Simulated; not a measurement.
We consider cubic perovskite BaTiO3 (cubic high-temperature phase), described by PBE0 (PAW).

Run with plane-wave cutoff 460 eV, 6×6×6 k mesh, Fermi–Dirac smearing 0.01 eV, no spin polarisation, scalar-relativistic PAW data made under PBE.

Response to compression and expansion:

```tsv
V (Å³/atom)	P (GPa)	direct gap at Γ (eV)
11.926	11.17	4.128
12.240	5.39	4.091
12.554	0.34	4.051
12.727	-2.16	4.028
12.868	-4.06	4.008
13.182	-7.91	3.962
```

A straight line through the gaps at Γ against ln V gives a volume deformation potential dE_g(Γ)/d ln V of -1.6 eV: the gap at Γ widens under compression.

Measured, for orientation: band gap 3.2 eV (phase and temperature not stated, not corrected to a static lattice; as tabulated in Matsushita et al. (2011), arXiv:1104.2769). It isn't strictly the same quantity as the direct gap at Γ: the smallest gap of cubic BaTiO3 is indirect, from R to Γ, and somewhat smaller.

Note: the atoms were held at the ideal cubic perovskite sites at every volume, so the ferroelectric distortion that BaTiO3 takes at low temperature is left out.

Spin–orbit coupling is not included.

The program is an electronic-structure code.
